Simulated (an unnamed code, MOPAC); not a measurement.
Spectroscopic constants of SH, multiplicity 2 (the spin of the measured ground state).

Constants: fifth-degree fit in 1/R to seven points, most abundant isotopes. In def2 and cc sets the state is the lowest found near the PBE0 minimum, followed along R.

Cores are frozen in the correlated methods. CBS(a, b) extrapolates the correlation energy as X⁻³ and adds the Hartree–Fock energy of set b. The state reached by PM7 isn't checked; PM7 holds dispersion and hydrogen-bond terms.

Codes used: the unnamed code with Gaussian orbitals; MOPAC for PM7 (differences of heats of formation). Values without a source in brackets are computed.

Problem. What bond length and harmonic frequency does PM7 give?

Solution. r_e = 1.332 Å, ω_e = 2553 cm⁻¹.

Problem. What bond length and harmonic frequency does SVWN5/def2-TZVPP give, and what D_e (from each atom's lowest state at the same level)?

Solution. r_e = 1.358 Å, ω_e = 2608 cm⁻¹, D_e = 4.32 eV.

Problem. What bond length and harmonic frequency does CCSD(T)/CBS(aug-cc-pV(Q+d)Z, aug-cc-pV(5+d)Z) give?

Solution. r_e = 1.342 Å, ω_e = 2702 cm⁻¹.

Measured for the ground state: r_e 1.3409 Å [Huber and Herzberg (1979), NIST Chemistry WebBook]. ω_e 2696.2 cm-1, ω_e x_e 48.742 cm-1, B_e 9.6002 cm-1, α_e 0.2799 cm-1 [Irikura, J. Phys. Chem. Ref. Data 36, 389 (2007)]. D_0 3.626 ± 0.003 eV (a handbook's tabulated 298 K bond energy less 3RT/2; such tables hold older values) [Luo, bond dissociation energies, CRC Handbook]. dipole 0.758 D [compilation of Liu, Meijer and Pérez-Ríos].
